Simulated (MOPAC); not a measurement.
Job for MOPAC: AM1 on H2S (SMILES S).

```
AM1 1SCF PRECISE CHARGE=0 THREADS=1
H2S

S      0.26693065 1     1.87326823 1     0.68986305 1
H     -1.06393121 1     1.85931235 1     0.86539823 1
H      0.24615322 1     0.72600221 1    -0.00715752 1
```

Program output:

```
*******************************************************************************
 **                                                                           **
 **                              MOPAC v23.2.5                                **
 **                                                                           **
 *******************************************************************************
 ** MOPAC's Digital Object Identifier: https://doi.org/10.5281/zenodo.6511958 **
 **                                                                           **
 ** Please cite the open-source release paper for use of this MOPAC version:  **
 ** J. E. Moussa and J. J. P. Stewart (2026)                                  **
 ** MOPAC: An open-source semiempirical molecular orbital program             **
 ** J. Open Source Softw., 11(119), 8025, https://doi.org/10.21105/joss.08025 **
 *******************************************************************************

                              AM1 CALCULATION RESULTS

 *******************************************************************************
 *  AM1        - The AM1 Hamiltonian to be used
 *
 *
 *
 *                 CHARGE ON SYSTEM = 0
 *
 *
 *
 *  PRECISE    - TIGHTER CRITERIA TO BE USED
 *  1SCF       - DO 1 SCF AND THEN STOP
 *  THREADS=1  - MULTI-THREADING NOT USED
 *  T=         - A TIME OF 172800.0 SECONDS REQUESTED
 *  DUMP=N     - RESTART FILE WRITTEN EVERY 7200.0 SECONDS REQUESTED
 *******************************************************************************
AM1 1SCF PRECISE CHARGE=0 THREADS=1
 H2S

   ATOM   CHEMICAL          X               Y               Z
  NUMBER   SYMBOL      (ANGSTROMS)     (ANGSTROMS)     (ANGSTROMS)

     1       S          0.26693065  *   1.87326823  *   0.68986305  *
     2       H         -1.06393121  *   1.85931235  *   0.86539823  *
     3       H          0.24615322  *   0.72600221  *  -0.00715752  *



          CARTESIAN COORDINATES

    NO.       ATOM           X           Y           Z

     1         S          0.2669      1.8733      0.6899
     2         H         -1.0639      1.8593      0.8654
     3         H          0.2462      0.7260     -0.0072

  H: (AM1): M.J.S. DEWAR ET AL, J. AM. CHEM. SOC. 107 3902-3909 (1985)
  S: (AM1): M.J.S. DEWAR, Y-C YUAN, INORGANIC CHEMISTRY, 29, 3881:3890,  (1990)

           Empirical Formula: H2 S  =     3 atoms



      MOLECULAR POINT GROUP   :   C2v


      RHF CALCULATION, NO. OF DOUBLY OCCUPIED LEVELS = 4


 -------------------------------------------------------------------------------
 AM1 1SCF PRECISE CHARGE=0 THREADS=1
 H2S



     1SCF WAS SPECIFIED, SO BFGS WAS NOT USED
     SCF FIELD WAS ACHIEVED


                              AM1 CALCULATION
                                                       MOPAC v23.2.5 Linux




          FINAL HEAT OF FORMATION =          1.46158 KCAL/MOL =       6.11524 KJ/MOL


          COSMO AREA              =         61.22 SQUARE ANGSTROMS
          COSMO VOLUME            =         44.71 CUBIC ANGSTROMS

          IONIZATION POTENTIAL    =          9.487593 EV
          HOMO LUMO ENERGIES (EV) =         -9.488  0.929
          NO. OF FILLED LEVELS    =          4
          MOLECULAR WEIGHT        =         34.0758         POINT GROUP:  C2v

          MOLECULAR DIMENSIONS (Angstroms)

            Atom       Atom       Distance
            H     3    H     2     1.93960
            H     3    S     1     0.92835
            S     1    H     2     0.00000


          SCF CALCULATIONS        =          1





   ATOM   CHEMICAL          X               Y               Z
  NUMBER   SYMBOL      (ANGSTROMS)     (ANGSTROMS)     (ANGSTROMS)

     1       S          0.26693065  *   1.87326823  *   0.68986305  *
     2       H         -1.06393121  *   1.85931235  *   0.86539823  *
     3       H          0.24615322  *   0.72600221  *  -0.00715752  *

                             CARTESIAN COORDINATES

   1    S        0.266930650     1.873268230     0.689863050
   2    H       -1.063931210     1.859312350     0.865398230
   3    H        0.246153220     0.726002210    -0.007157520


           Empirical Formula: H2 S  =     3 atoms



      MOLECULAR POINT GROUP   :   C2v


                  EIGENVALUES
 -19.62059 -15.16427 -12.30602  -9.48759   0.92915   1.55549


              NET ATOMIC CHARGES AND DIPOLE CONTRIBUTIONS

  ATOM NO.   TYPE          CHARGE      No. of ELECS.   s-Pop       p-Pop
    1          S          -0.107977        6.1080     1.89220     4.21578
    2          H           0.053971        0.9460     0.94603
    3          H           0.054006        0.9460     0.94599
 DIPOLE           X         Y         Z       TOTAL
 POINT-CHG.    -0.350    -0.301    -0.135     0.481
 HYBRID        -1.023    -0.879    -0.395     1.406
 SUM           -1.374    -1.180    -0.530     1.887


          ATOMIC ORBITAL ELECTRON POPULATIONS

     Atom    s        px        py        pz
    1  S   1.89220   1.12141   1.34739   1.74697
    2  H   0.94603
    3  H   0.94599

 **********************
 *                    *
 * JOB ENDED NORMALLY *
 *                    *
 **********************




 == MOPAC DONE ==
```

The run finished.

Cost: very roughly 0.03 core-seconds.
